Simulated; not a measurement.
System: fluorite SrCl2. Method: G0W0@PBEsol+SOC (plane waves, hard PAW, contour deformation, complete-basis limit, spin–orbit shift from PBEsol).

Run with largest k mesh 6×6×6 (not extrapolated in the mesh).

The cell has the measured lattice: a = 6.977 Å, b = 6.977 Å, c = 6.977 Å, α = 90.00°, β = 90.00°, γ = 90.00°.

Question: Give the computed band gap.

Answer: 
- band gap = 7.67 eV

Measured, for comparison: band gap 7.5 eV (temperature not stated, not corrected to a static lattice; as tabulated in Aguado et al. (1999), arXiv:cond-mat/9901145).

Note: spin–orbit coupling enters as the shift of the gap found with a semilocal functional; cell and atoms aren't relaxed at this level.

Cost on a shared machine: about 100 core-minutes (a rough figure).

The program is a code for electronic structure.
